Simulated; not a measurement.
## Property card for SnS

SnS:
```xyz
8
Lattice="8.6222 0.0000 0.0000 0.0000 3.9407 0.0000 0.0000 0.0000 5.9119" Properties=species:S:1:pos:R:3 pbc="T T T"
Sn     5.3716     0.9852     4.0073
Sn     1.0604     0.9852     4.8605
Sn     3.2507     2.9555     1.9046
Sn     7.5618     2.9555     1.0513
S      5.8327     0.9852     0.7004
S      1.5216     0.9852     2.2555
S      2.7895     2.9555     5.2114
S      7.1006     2.9555     3.6564
```

Space group Pnma (No. 62); conventional cell a = 8.6222 Å, b = 3.9407 Å, c = 5.9119 Å, α = β = γ = 90.00°.

Method: plane-wave PAW HSE06. Structure relaxed to zero pressure with the same functional. Other levels are named where they apply.

### Cell and energy

```yaml
volume_per_atom: 25.11 Å³
density: 4.99 g/cm³
```

### Electronic structure

```yaml
band_gap: 0.85 eV (indirect)
valence_band_maximum: on the Γ–Z line, 35 % of the way from Γ (k = 0.000, 0.000, 0.174 in fractions of the reciprocal vectors)
conduction_band_minimum: at T (k = 0.000, 0.500, 0.500 in fractions of the reciprocal vectors)
smallest_direct_gap_on_the_standard_path: 1.50 eV
Gap with spin–orbit coupling: 0.84 eV (at the special points and the edges found without it)
```

### Mechanics

```yaml
Bulk modulus (Birch–Murnaghan fit): 20.2 GPa
Pressure derivative B′: 11.5
```

### Charges

```yaml
bader_charges: Sn +1.04, S -1.04 e
```

Measured values beside these (the calculation is for a static lattice, so differences also hold thermal and zero-point effects unless the basis says static lattice):

| quantity | measured | HSE06 | basis and source |
|---|---|---|---|
| gap (eV) | 1.08 | 0.85 (0.84 with spin–orbit coupling) | compiled measured gap; kind and temperature not stated; temperature not stated; as given in Manish Kothakonda, Aaron D. Kaplan, Eric B. Isaacs et al., ACS Materials Au (2022), arXiv:2208.02841 |

The cell was relaxed with HSE06 under the symmetry of its start. The volume moved by 49 % from the start of the relaxation. The hybrid was solved on a coarse mesh, the path and, where they were found, the r²SCAN edge points; its band edges are the extreme levels among these. Spin–orbit coupling is left out wherever it is not named.

Potentials: the later of the program's two PAW sets.
